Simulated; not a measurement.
# C₂H₄FN: single points with varied inputs

How do the results and run time of C₂H₄FN respond when the settings are drawn wide?

The runs use an electronic-structure code, Gaussian basis; the settings change from run to run.

### 1 The geometry

An earlier PBE0-D4 in a triple-zeta def2 set relaxation fixed the geometry.

SMILES `C=NCF`, 8 atoms, charge 0, spin multiplicity 1.

Atoms are counted from 1 here; the program's logs count them from 0.

Bond lengths: C1–N2 1.259 Å, C1–H5 1.089 Å, C1–H6 1.092 Å, N2–C3 1.412 Å, C3–F4 1.386 Å, C3–H7 1.094 Å, C3–H8 1.094 Å. Angles: N2–C1–H5 118.4°, N2–C1–H6 123.6°, H5–C1–H6 118.0°, C1–N2–C3 120.4°, N2–C3–F4 115.2°, N2–C3–H7 108.7°, N2–C3–H8 108.7°, F4–C3–H7 107.4°, F4–C3–H8 107.4°, H7–C3–H8 109.4°.

Geometry (Å):

```xyz
8
C2H4FN
C    -1.2333    0.3698   -0.1099
N    -0.4007   -0.5213   -0.4233
C     0.9452   -0.4205   -0.0080
F     1.2477    0.7045    0.7434
H    -2.2623    0.2588   -0.4476
H    -0.9800    1.2508    0.4840
H     1.5852   -0.4031   -0.8954
H     1.1904   -1.2962    0.6008
```

### 2 LC-wPBE/def2-TZVPP

Set apart from the defaults: charge +1, multiplicity 2, coordinates scaled by 0.92.

The input, in.yaml:

```yaml
crystal:
  periodic: [false, false, false]
  atoms:
    - {symbol: C, position_ang: [-1.134675, 0.340208, -0.101064]}
    - {symbol: N, position_ang: [-0.368660, -0.479614, -0.389399]}
    - {symbol: C, position_ang: [0.869563, -0.386845, -0.007319]}
    - {symbol: F, position_ang: [1.147851, 0.648153, 0.683960]}
    - {symbol: H, position_ang: [-2.081306, 0.238076, -0.411796]}
    - {symbol: H, position_ang: [-0.901635, 1.150773, 0.445266]}
    - {symbol: H, position_ang: [1.458427, -0.370854, -0.823768]}
    - {symbol: H, position_ang: [1.095164, -1.192520, 0.552693]}
basis:
  gaussian: {orbitals: def2-TZVPP}
total_charge: 1
magnetization: {spin_polarized: true, initial_magnetization: 1}
hamiltonian: {xc: {name: LC-wPBE}}
output: {forces: true}
```

Launch:

```console
$ dft run in.yaml --threads 2 --pin off --events-out ev --progress --plain --max-ram 4352MiB
```

Log, cut to the lines that bear on the results:

```text
Functional definition: LC-wPBE
  name "LC-wPBE"
  cite "Vydrov & Scuseria, J. Chem. Phys. 125, 234109 (2006) doi:10.1063/1.2409292"
  cite "Heyd & Scuseria, J. Chem. Phys. 120, 7274 (2004) doi:10.1063/1.1668634"
  cite "Ernzerhof & Perdew, J. Chem. Phys. 109, 3313 (1998) doi:10.1063/1.476928"
  cite "Perdew, Burke & Ernzerhof, Phys. Rev. Lett. 77, 3865 (1996) doi:10.1103/PhysRevLett.77.3865"
  parent pbe
[...]
907 factors; their error is unknown
274 factors; integrals over basis functions are off by at most 1.7e-5 eV
[...]
mean field -6331.70008721 eV, -232.6856864244 hartree, gradient 8.2e-6 eV, S^2 0.758408; 2 other end points of the search recorded, 0 dependent functions left out
[...]
reference -6331.70008721 eV, -232.6856864246 hartree; 16, 15 occupied and 164, 165 virtual orbitals, 907 factors
Total energy: -6331.70008721 eV, -232.6856864246 hartree
Atom 0 at    -1.134675     0.340208    -0.101064 Å, force    -4.902948     1.228564    -0.558348 eV/Å
Atom 1 at    -0.368660    -0.479614    -0.389399 Å, force    -1.044195    -1.866631    -1.391671 eV/Å
Atom 2 at     0.869563    -0.386845    -0.007319 Å, force     5.775349    -2.750251    -0.120593 eV/Å
Atom 3 at     1.147851     0.648153     0.683960 Å, force    -0.065660     3.944592     2.336388 eV/Å
Atom 4 at    -2.081306     0.238076    -0.411796 Å, force    -4.224150    -0.117797    -1.185961 eV/Å
Atom 5 at    -0.901635     1.150773     0.445266 Å, force     1.067319     3.208759     2.202300 eV/Å
Atom 6 at     1.458427    -0.370854    -0.823768 Å, force     2.360948    -0.323023    -3.155278 eV/Å
Atom 7 at     1.095164    -1.192520     0.552693 Å, force     1.033336    -3.324213     1.873163 eV/Å
Dipole moment:    -0.648594    -0.172995    -0.274043 e Å
```

It took 8 s on 2 threads of Arm Neoverse V2, shared host.

Largest force 6.398 eV/Å, ⟨S²⟩ 0.758.

### 3 B3LYP5/cc-pVTZ

This run has multiplicity 3, the search for lower states set to light.

The input, in.yaml:

```yaml
crystal:
  periodic: [false, false, false]
  atoms:
    - {symbol: C, position_ang: [-1.233342, 0.369791, -0.109852]}
    - {symbol: N, position_ang: [-0.400718, -0.521319, -0.423259]}
    - {symbol: C, position_ang: [0.945178, -0.420484, -0.007956]}
    - {symbol: F, position_ang: [1.247664, 0.704514, 0.743434]}
    - {symbol: H, position_ang: [-2.262289, 0.258778, -0.447604]}
    - {symbol: H, position_ang: [-0.980038, 1.250841, 0.483984]}
    - {symbol: H, position_ang: [1.585247, -0.403102, -0.895400]}
    - {symbol: H, position_ang: [1.190396, -1.296217, 0.600753]}
basis:
  gaussian: {orbitals: cc-pVTZ}
magnetization: {spin_polarized: true, initial_magnetization: 2}
hamiltonian: {xc: {name: B3LYP5}}
scf: {lower_state_search: light}
```

Launched as before.

Log, cut to the lines that bear on the results:

```text
Functional definition: B3LYP5
  name "B3LYP5"
  cite "Stephens, Devlin, Chabalowski & Frisch, J. Phys. Chem. 98, 11623 (1994) doi:10.1021/j100096a001"
  cite "Becke, Phys. Rev. A 38, 3098 (1988) doi:10.1103/PhysRevA.38.3098"
  cite "Lee, Yang & Parr, Phys. Rev. B 37, 785 (1988) doi:10.1103/PhysRevB.37.785"
  cite "Vosko, Wilk & Nusair, Can. J. Phys. 58, 1200 (1980) doi:10.1139/p80-159"
[...]
889 factors; their error is unknown
[...]
mean field -6339.91545661 eV, -232.9875956812 hartree, gradient 9.9e-6 eV, S^2 2.006246; 2 other end points of the search recorded, 0 dependent functions left out
reference -6339.91566568 eV, -232.9876033645 hartree; 17, 15 occupied and 159, 161 virtual orbitals, 889 factors
Total energy: -6339.91566568 eV, -232.9876033645 hartree
```

Run time: 7.5 s. Hardware: 2 threads of Arm Neoverse V2, shared host; peak memory 0.52 GiB.

⟨S²⟩ 2.006.

### 4 r2SCAN50/def2-TZVPD

Options: D4 dispersion, relativity set to scalar, the search for lower states set to light.

Edit in.yaml of step 3 so:

```diff
@@ -12,5 +12,5 @@
 basis:
-  gaussian: {orbitals: cc-pVTZ}
-magnetization: {spin_polarized: true, initial_magnetization: 2}
-hamiltonian: {xc: {name: B3LYP5}}
+  gaussian: {orbitals: def2-TZVPD}
+hamiltonian: {xc: {name: r2SCAN50}, dispersion: d4, pseudopotentials: {relativity: scalar}}
 scf: {lower_state_search: light}
+output: {forces: true}
```

Same command.

Log, cut to the lines that bear on the results:

```text
Functional definition: r2SCAN50
  name "r2SCAN50"
  cite "Bursch, Neugebauer, Ehlert & Grimme, J. Chem. Phys. 156, 134105 (2022) doi:10.1063/5.0086040"
  cite "Furness, Kaplan, Ning, Perdew & Sun, J. Phys. Chem. Lett. 11, 8208 (2020) doi:10.1021/acs.jpclett.0c02405"
  cite "Furness, Kaplan, Ning, Perdew & Sun, J. Phys. Chem. Lett. 11, 9248 (2020) doi:10.1021/acs.jpclett.0c03077"
  parent r2scan
[...]
1074 factors; their error is unknown
[...]
mean field -6346.65057858 eV, -233.2351068484 hartree, gradient 2.5e-5 eV, S^2 0.000000; 0 other end points of the search recorded, 0 dependent functions left out
[...]
reference -6346.65058680 eV, -233.2351071508 hartree; 16, 16 occupied and 171, 171 virtual orbitals, 1074 factors
Total energy: -6346.68252252 eV, -233.2362807669 hartree
Relativity: scalar
Atom 0 at    -1.233342     0.369791    -0.109852 Å, force     0.419496    -0.409702    -0.134356 eV/Å
Atom 1 at    -0.400718    -0.521319    -0.423259 Å, force    -0.314078     0.770538     0.378038 eV/Å
Atom 2 at     0.945178    -0.420484    -0.007956 Å, force     0.133406     0.146467     0.123028 eV/Å
Atom 3 at     1.247664     0.704514     0.743434 Å, force    -0.256802    -0.579756    -0.413530 eV/Å
Atom 4 at    -2.262289     0.258778    -0.447604 Å, force     0.339868     0.015391     0.098964 eV/Å
Atom 5 at    -0.980038     1.250841     0.483984 Å, force    -0.036567    -0.299960    -0.189635 eV/Å
Atom 6 at     1.585247    -0.403102    -0.895400 Å, force    -0.206736     0.034138     0.310909 eV/Å
Atom 7 at     1.190396    -1.296217     0.600753 Å, force    -0.078588     0.322883    -0.173418 eV/Å
Dipole moment:    -0.092458     0.011293    -0.017231 e Å
```

Wall time 4.5 s (2 threads of Arm Neoverse V2, shared host).

Largest force 0.914 eV/Å, dipole 0.45 D.

### 5 B97/aug-pcseg-2

Options: the search for lower states set to off.

Edit in.yaml of step 4 so:

```diff
@@ -12,5 +12,5 @@
 basis:
-  gaussian: {orbitals: def2-TZVPD}
-hamiltonian: {xc: {name: r2SCAN50}, dispersion: d4, pseudopotentials: {relativity: scalar}}
-scf: {lower_state_search: light}
+  gaussian: {orbitals: aug-pcseg-2}
+hamiltonian: {xc: {name: B97}}
+scf: {lower_state_search: off}
 output: {forces: true}
```

The command is unchanged.

Log, cut to the lines that bear on the results:

```text
Functional definition: B97
  name "B97"
  cite "Becke, J. Chem. Phys. 107, 8554 (1997) doi:10.1063/1.475007"
[...]
      + integral(e_c_pw_opposite_spin*poly(b97_u_opposite, cos0, cos1, cos2))
[...]
1031 factors; their error is unknown
[...]
mean field -6345.64934555 eV, -233.1983122133 hartree, gradient 1.0e-6 eV, S^2 0.000000; 0 other end points of the search recorded, 0 dependent functions left out
[...]
reference -6345.64938062 eV, -233.1983135022 hartree; 16, 16 occupied and 260, 260 virtual orbitals, 1031 factors
Total energy: -6345.64938062 eV, -233.1983135022 hartree
Atom 0 at    -1.233342     0.369791    -0.109852 Å, force    -0.334514     0.260664     0.067714 eV/Å
Atom 1 at    -0.400718    -0.521319    -0.423259 Å, force    -0.047935    -0.268983    -0.173373 eV/Å
Atom 2 at     0.945178    -0.420484    -0.007956 Å, force     0.235329    -0.288401    -0.109857 eV/Å
Atom 3 at     1.247664     0.704514     0.743434 Å, force     0.140464     0.294821     0.213330 eV/Å
Atom 4 at    -2.262289     0.258778    -0.447604 Å, force    -0.004701     0.013077     0.006716 eV/Å
Atom 5 at    -0.980038     1.250841     0.483984 Å, force    -0.027680     0.001840    -0.006730 eV/Å
Atom 6 at     1.585247    -0.403102    -0.895400 Å, force     0.019903    -0.005149    -0.000858 eV/Å
Atom 7 at     1.190396    -1.296217     0.600753 Å, force     0.019134    -0.007868     0.003059 eV/Å
Dipole moment:    -0.074158     0.008539    -0.014072 e Å
Checks for a lower state left out: stability, starts, cluster_reference, orbital_swaps, neighbouring_geometries, increment
```

Run time: 7 s. Hardware: 2 threads of Arm Neoverse V2, shared host; peak memory 0.71 GiB.

Largest force 0.429 eV/Å, dipole 0.36 D.

### 6 B97/cc-pVDZ

Options: a point charge of 1.00 e beside it, relativity set to none.

Edit in.yaml of step 5 so:

```diff
@@ -12,5 +12,4 @@
 basis:
-  gaussian: {orbitals: aug-pcseg-2}
-hamiltonian: {xc: {name: B97}}
-scf: {lower_state_search: off}
+  gaussian: {orbitals: cc-pVDZ, point_charges: [{charge: 1.00, position_ang: [5.232, -0.734, -0.024]}]}
+hamiltonian: {xc: {name: B97}, pseudopotentials: {relativity: none}}
 output: {forces: true}
```

Launched as before.

Log, cut to the lines that bear on the results:

```text
Functional definition: B97
  name "B97"
  cite "Becke, J. Chem. Phys. 107, 8554 (1997) doi:10.1063/1.475007"
[...]
      + integral(e_c_pw_opposite_spin*poly(b97_u_opposite, cos0, cos1, cos2))
699 factors; integrals over basis functions are off by at most 1.1e-3 eV
[...]
mean field -6343.31341787 eV, -233.1124684545 hartree, gradient 4.1e-5 eV, S^2 0.000000; 0 other end points of the search recorded, 0 dependent functions left out
[...]
reference -6343.31343465 eV, -233.1124690710 hartree; 16, 16 occupied and 60, 60 virtual orbitals, 699 factors
Total energy: -6343.31343465 eV, -233.1124690710 hartree
Atom 0 at    -1.233342     0.369791    -0.109852 Å, force    -0.410131     0.507721     0.196697 eV/Å
Atom 1 at    -0.400718    -0.521319    -0.423259 Å, force     0.384019    -0.967097    -0.527830 eV/Å
Atom 2 at     0.945178    -0.420484    -0.007956 Å, force    -0.373564     0.089284     0.102550 eV/Å
Atom 3 at     1.247664     0.704514     0.743434 Å, force     0.421938     0.443460     0.325742 eV/Å
Atom 4 at    -2.262289     0.258778    -0.447604 Å, force    -0.340267    -0.042755    -0.109362 eV/Å
Atom 5 at    -0.980038     1.250841     0.483984 Å, force     0.046108     0.320618     0.208463 eV/Å
Atom 6 at     1.585247    -0.403102    -0.895400 Å, force     0.233785    -0.000522    -0.461609 eV/Å
Atom 7 at     1.190396    -1.296217     0.600753 Å, force     0.053052    -0.389516     0.241295 eV/Å
Dipole moment:    -0.250419     0.038377    -0.013353 e Å
```

Wall time 1.9 s (2 threads of Arm Neoverse V2, shared host).

Largest force 1.167 eV/Å, dipole 1.22 D.

### 7 revPBE/def2-TZVPD

Options: charge +1, multiplicity 2, high accuracy, the search for lower states set to full.

Edit in.yaml of step 6 so:

```diff
@@ -12,4 +12,7 @@
 basis:
-  gaussian: {orbitals: cc-pVDZ, point_charges: [{charge: 1.00, position_ang: [5.232, -0.734, -0.024]}]}
-hamiltonian: {xc: {name: B97}, pseudopotentials: {relativity: none}}
-output: {forces: true}
+  gaussian: {orbitals: def2-TZVPD}
+total_charge: 1
+magnetization: {spin_polarized: true, initial_magnetization: 1}
+hamiltonian: {xc: {name: revPBE}}
+accuracy: high
+scf: {lower_state_search: full}
```

Launched as before.

Log, cut to the lines that bear on the results:

```text
Functional definition: revPBE
  name "revPBE"
  cite "Zhang & Yang, Phys. Rev. Lett. 80, 890 (1998) doi:10.1103/PhysRevLett.80.890"
  cite "Perdew, Burke & Ernzerhof, Phys. Rev. Lett. 77, 3865 (1996) doi:10.1103/PhysRevLett.77.3865"
[...]
3108 factors; integrals over basis functions are off by at most 4.0e-9 eV
[...]
mean field -6335.66779482 eV, -232.8314969896 hartree, gradient 6.3e-8 eV, S^2 0.756093; 9 other end points of the search recorded, 0 dependent functions left out
reference -6335.66780013 eV, -232.8314971847 hartree; 16, 15 occupied and 171, 172 virtual orbitals, 3108 factors
Total energy: -6335.66780013 eV, -232.8314971847 hartree
```

Run time: 31 s. Hardware: 2 threads of Arm Neoverse V2, shared host; peak memory 0.99 GiB.

⟨S²⟩ 0.756.

### 8 B2PLYP/def2-SVPD

Options: multiplicity 3, coordinates scaled by 1.12, a grid of angular degree 11.

The input, in.yaml:

```yaml
crystal:
  periodic: [false, false, false]
  atoms:
    - {symbol: C, position_ang: [-1.381343, 0.414166, -0.123034]}
    - {symbol: N, position_ang: [-0.448804, -0.583878, -0.474050]}
    - {symbol: C, position_ang: [1.058599, -0.470942, -0.008910]}
    - {symbol: F, position_ang: [1.397384, 0.789056, 0.832646]}
    - {symbol: H, position_ang: [-2.533763, 0.289832, -0.501317]}
    - {symbol: H, position_ang: [-1.097642, 1.400942, 0.542062]}
    - {symbol: H, position_ang: [1.775476, -0.451475, -1.002848]}
    - {symbol: H, position_ang: [1.333244, -1.451763, 0.672844]}
basis:
  gaussian: {orbitals: def2-SVPD, final_grid: {core_spheres: 5, valence_spheres: 4, degree: 11}}
magnetization: {spin_polarized: true, initial_magnetization: 2}
hamiltonian: {xc: {name: B2PLYP}}
```

Same command.

Log, cut to the lines that bear on the results:

```text
Functional definition: B2PLYP
  name "B2PLYP"
  cite "Grimme, J. Chem. Phys. 124, 034108 (2006) doi:10.1063/1.2148954"
  cite "Becke, Phys. Rev. A 38, 3098 (1988) doi:10.1103/PhysRevA.38.3098"
  cite "Lee, Yang & Parr, Phys. Rev. B 37, 785 (1988) doi:10.1103/PhysRevB.37.785"
[...]
1143 factors; integrals over basis functions are off by at most 9.2e-4 eV
[...]
mean field -6323.88417012 eV, -232.3984567693 hartree, gradient 1.7e-6 eV, S^2 2.016404; 2 other end points of the search recorded, 0 dependent functions left out
4 core orbitals not correlated: weight in the atoms' cores, before any rotation towards them, 1.000 or more for the frozen orbitals, at most 0.000 for the correlated occupied ones
reference -6323.88430844 eV, -232.3984618524 hartree; 13, 11 occupied and 98, 100 virtual orbitals, 1143 factors
second order -20.39629247 eV of doubles, -0.00000000 eV of singles
Total energy: -6329.39130740 eV, -232.6008403316 hartree
```

Wall time 4.2 s (2 threads of Arm Neoverse V2, shared host).

⟨S²⟩ 2.016.

### 9 revPBE0/def2-mTZVP

This run has D3(BJ) dispersion.

The input, in.yaml:

```yaml
crystal:
  periodic: [false, false, false]
  atoms:
    - {symbol: C, position_ang: [-1.233342, 0.369791, -0.109852]}
    - {symbol: N, position_ang: [-0.400718, -0.521319, -0.423259]}
    - {symbol: C, position_ang: [0.945178, -0.420484, -0.007956]}
    - {symbol: F, position_ang: [1.247664, 0.704514, 0.743434]}
    - {symbol: H, position_ang: [-2.262289, 0.258778, -0.447604]}
    - {symbol: H, position_ang: [-0.980038, 1.250841, 0.483984]}
    - {symbol: H, position_ang: [1.585247, -0.403102, -0.895400]}
    - {symbol: H, position_ang: [1.190396, -1.296217, 0.600753]}
basis:
  gaussian: {orbitals: def2-mTZVP}
hamiltonian: {xc: {name: revPBE0}, dispersion: d3bj}
```

Same command.

Log:

```text
Functional definition: revPBE0
  name "revPBE0"
  cite "Zhang & Yang, Phys. Rev. Lett. 80, 890 (1998) doi:10.1103/PhysRevLett.80.890"
  cite "Adamo & Barone, J. Chem. Phys. 110, 6158 (1999) doi:10.1063/1.478522"
  cite "Perdew, Burke & Ernzerhof, Phys. Rev. Lett. 77, 3865 (1996) doi:10.1103/PhysRevLett.77.3865"
  parameter a = 0.25
  parameter kappa = 1.245
  parameter beta = 0.06672455060314922
  exchange = (1 - a)*pbe_x(kappa = kappa, mu = beta*pi^2/3) + a*exact_x
  correlation = pbe_c(beta = beta)
825 factors; their error is unknown
mean field evaluation 1: about -6340.6035 eV, gradient 4.3e1 eV
mean field evaluation 2: about -6339.0581 eV, gradient 5.0e1 eV
mean field evaluation 4: about -6344.3722 eV, gradient 2.6e0 eV
mean field evaluation 8: about -6344.3872 eV, gradient 5.2e-2 eV
mean field evaluation 16: about -6344.3768 eV, gradient 4.4e-5 eV
mean field -6344.37677216 eV, -233.1515460038 hartree, gradient 4.4e-5 eV, S^2 0.000000; 0 other end points of the search recorded, 0 dependent functions left out
reference -6344.37680302 eV, -233.1515471379 hartree; 16, 16 occupied and 72, 72 virtual orbitals, 825 factors
Total energy: -6344.63812641 eV, -233.1611505954 hartree
```

Wall time 0.95 s (2 threads of Arm Neoverse V2, shared host).

### 10 CAM-B3LYP/pcseg-2

This run has unrestricted orbitals.

Edit in.yaml of step 9 so:

```diff
@@ -12,3 +12,4 @@
 basis:
-  gaussian: {orbitals: def2-mTZVP}
-hamiltonian: {xc: {name: revPBE0}, dispersion: d3bj}
+  gaussian: {orbitals: pcseg-2}
+magnetization: {spin_polarized: true, initial_magnetization: 0}
+hamiltonian: {xc: {name: CAM-B3LYP}}
```

The command is unchanged.

Log, cut to the lines that bear on the results:

```text
Functional definition: CAM-B3LYP
  name "CAM-B3LYP"
  cite "Yanai, Tew & Handy, Chem. Phys. Lett. 393, 51 (2004) doi:10.1016/j.cplett.2004.06.011"
  cite "Iikura, Tsuneda, Yanai & Hirao, J. Chem. Phys. 115, 3540 (2001) doi:10.1063/1.1383587"
  cite "Becke, Phys. Rev. A 38, 3098 (1988) doi:10.1103/PhysRevA.38.3098"
  cite "Lee, Yang & Parr, Phys. Rev. B 37, 785 (1988) doi:10.1103/PhysRevB.37.785"
  cite "Vosko, Wilk & Nusair, Can. J. Phys. 58, 1200 (1980) doi:10.1139/p80-159"
[...]
  # Exact exchange under (alpha + beta erf(omega r))/r, Becke's under what is left of 1/r.
[...]
835 factors; their error is unknown
231 factors; integrals over basis functions are off by at most 1.8e-5 eV
[...]
mean field -6345.38763214 eV, -233.1886944228 hartree, gradient 2.2e-5 eV, S^2 0.000000; 0 other end points of the search recorded, 0 dependent functions left out
reference -6345.38775452 eV, -233.1886989203 hartree; 16, 16 occupied and 160, 160 virtual orbitals, 835 factors
Total energy: -6345.38775452 eV, -233.1886989203 hartree
```

Run time: 3.6 s. Hardware: 2 threads of Arm Neoverse V2, shared host.

⟨S²⟩ 0.000.

### 11 The runs in one table

```
              level  charge  multiplicity               geometry  functions  energy (eV)    time
 LC-wPBE/def2-TZVPP       1             2                 scaled        180    -6331.700     8 s
     B3LYP5/cc-pVTZ       0             3                relaxed        176    -6339.916   7.5 s
r2SCAN50/def2-TZVPD       0             1                relaxed        187    -6346.683   4.5 s
    B97/aug-pcseg-2       0             1                relaxed        276    -6345.649     7 s
        B97/cc-pVDZ       0             1  relaxed, point charge         76    -6343.313   1.9 s
  revPBE/def2-TZVPD       1             2                relaxed        187    -6335.668    31 s
   B2PLYP/def2-SVPD       0             3                 scaled        115    -6329.391   4.2 s
 revPBE0/def2-mTZVP       0             1                relaxed         88    -6344.638  0.95 s
  CAM-B3LYP/pcseg-2       0             1                relaxed        176    -6345.388   3.6 s
```

### 12 Outcome

| quantity | value |
| --- | --- |
| runs | 9 |
| quickest | revPBE0/def2-mTZVP, 0.95 s |
| slowest | revPBE/def2-TZVPD, 31 s |
| spread of total energies, same state and geometry | 2.0 eV |
| dipole, same state and geometry | 0.36 to 0.45 D |

Run time spans a factor of 32, from revPBE0/def2-mTZVP to revPBE/def2-TZVPD. The jobs differ in tasks and options as well as level. The totals spread over 2 eV; they can't be compared across methods or bases. At the PBE0-D4/def2-TZVP geometry and in the same state, runs without warnings or point charges leave forces up to 0.91 eV/Å (r2SCAN50/def2-TZVPD).
